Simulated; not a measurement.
System: bcc Ba. Method: PBEsol (PAW).

Numerical settings: plane-wave cutoff 520 eV, 16×16×16 k mesh, Fermi–Dirac smearing 0.05 eV, scalar-relativistic PAW data made under PBE.

Computed points:

| V (Å³/atom) | E − E_lowest (meV/atom) | P (GPa) |
|---|---|---|
| 54.800 | 5.90 | 0.588 |
| 55.966 | 2.43 | 0.368 |
| 57.132 | 0.50 | 0.164 |
| 58.298 | 0.00 | -0.025 |
| 59.464 | 0.82 | -0.200 |
| 60.630 | 2.88 | -0.362 |
| 61.796 | 6.06 | -0.513 |

Task: Estimate the bulk modulus from the pressures at 57.132 and 59.464 Å³/atom, and compare it with a fit to all energies.

Result: B = −V dP/dV. Between V = 57.132 and 59.464 Å³/atom, dP/dV = (-0.200 − (0.164))/(59.464 − 57.132) = -0.156 GPa per Å³/atom; at the midpoint 58.298 Å³/atom this gives B ≈ 9.10 GPa. The third-order Birch–Murnaghan fit gives V0 = 58.141 Å³/atom, B0 = 9.2 GPa, B′ = 2.8, which lies within 1 % of that estimate.

Measured, for comparison: bulk modulus 9.3 GPa (corrected for temperature and zero-point phonon effects, sources range from 9.3 to 10.6; as tabulated in Levämäki et al. (2014), arXiv:1402.3671); equilibrium volume per atom 62.31 Å³/atom (low-temperature or extrapolated to 0 K; zero-point anharmonic expansion removed; as tabulated in Csonka et al. (2009), arXiv:0903.4037). Computed less measured: bulk modulus -1.1 % (-1.1 % to -13 % over the range), equilibrium volume per atom -6.7 %.

Spin–orbit coupling is not included.

Computed values are for the static lattice.
